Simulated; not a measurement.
ScRu (CsCl type, Pm-3m), the unnamed program at the r²SCAN level (PAW), all energies at zero smearing, with the estimated change up to a 700 eV cutoff added, with one set of potentials and settings (totals compare only within such a set). Cell of 2 atoms (1 Sc, 1 Ru): -8032.443 eV.

```
element                reference phase  E (eV/atom)
-------  -----------------------------  -----------
Sc       P6_3/mmc, 2 atoms in the cell   -2140.5738
Ru       P6_3/mmc, 2 atoms in the cell   -5890.7039
```

Formation energy per atom, worked out: (-8032.443 − 1×(-2140.5738) − 1×(-5890.7039))/2 = -0.583 eV/atom (-56 kJ per mol of atoms), at 0 K, without zero-point energy or fitted corrections.

Measured, for comparison: ΔH_f (eV/atom) -0.46 [room temperature; 298 K; as given in Amanda Wang, Ryan Kingsbury, Matthew McDermott et al., Scientific Reports (2021), doi:10.1038/s41598-021-94550-5] against -0.58. The calculation is for a static lattice.

The first step of the workflow began from a Materials Project structure, measured or hypothetical; the Crystallography Open Database files this formula in space group No. 221, but the cells were not matched. Its standing as an ambient phase is unchecked. The cell was relaxed with r²SCAN under the symmetry of its start; whether a distortion lowers the energy is not shown. The run is not spin-polarised. The references are the lowest solids computed at this level, not always the standard phases.

Potentials: the later of the program's two PAW sets.
